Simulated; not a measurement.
C₂H₃F₂N, singlet: a pair in one relaxed arrangement.

The input file, in.yaml:

```yaml
crystal:
  periodic: [false, false, false]
  atoms:
    - {symbol: C, position_ang: [-0.064211, 0.061340, -2.176597]}
    - {symbol: N, position_ang: [0.891083, -0.566436, -2.100027]}
    - {symbol: H, position_ang: [-0.956639, 0.646920, -2.232625]}
    - {symbol: F, position_ang: [0.589054, 1.048580, 1.789858]}
    - {symbol: C, position_ang: [0.059667, -0.098569, 1.312175]}
    - {symbol: F, position_ang: [-1.084237, 0.207939, 0.645863]}
    - {symbol: H, position_ang: [0.761265, -0.551290, 0.608264]}
    - {symbol: H, position_ang: [-0.195981, -0.748383, 2.152989]}
basis:
  gaussian: {orbitals: "def2-TZVPPD.json"}
hamiltonian: {xc: pbe0, dispersion: d4}
output: {orbitals: {seedname: orbitals}}
```

The basis file named in the input lies beside it (Basis Set Exchange, JSON).

Launched with

```bash
dft run in.yaml --threads 4 --pin off --events-out ev --progress --plain --max-ram 9574MiB
```

The run's output:

```
Functional definition: PBE0
  name "PBE0"
  cite "Adamo & Barone, J. Chem. Phys. 110, 6158 (1999) doi:10.1063/1.478522"
  cite "Perdew, Burke & Ernzerhof, Phys. Rev. Lett. 77, 3865 (1996) doi:10.1103/PhysRevLett.77.3865"
  parent pbe
  parameter a = 0.25
  parameter kappa = 0.804
  parameter beta = 0.06672455060314922
  exchange = (1 - a)*pbe_x(kappa = kappa, mu = beta*pi^2/3) + a*exact_x
  correlation = pbe_c(beta = beta)
1098 factors; their error is unknown
mean field evaluation 1: about -9035.5372 eV, gradient 4.8e1 eV
mean field evaluation 2: about -9030.4293 eV, gradient 6.8e1 eV
mean field evaluation 4: about -9039.7627 eV, gradient 3.5e0 eV
mean field evaluation 8: about -9039.7786 eV, gradient 2.4e-1 eV
mean field evaluation 16: about -9039.7913 eV, gradient 2.2e-4 eV
mean field -9039.79130202 eV, -332.2062029587 hartree, gradient 2.9e-5 eV, S^2 0.000000; 0 other end points of the search recorded, 0 dependent functions left out
reference -9039.79134283 eV, -332.2062044584 hartree; 20, 20 occupied and 222, 222 virtual orbitals, 1098 factors
Total energy: -9039.86801733 eV, -332.2090221943 hartree
```

Hardware: 4 CPU threads of an Arm Neoverse V1, shared host. Wall time about 4.3 s.
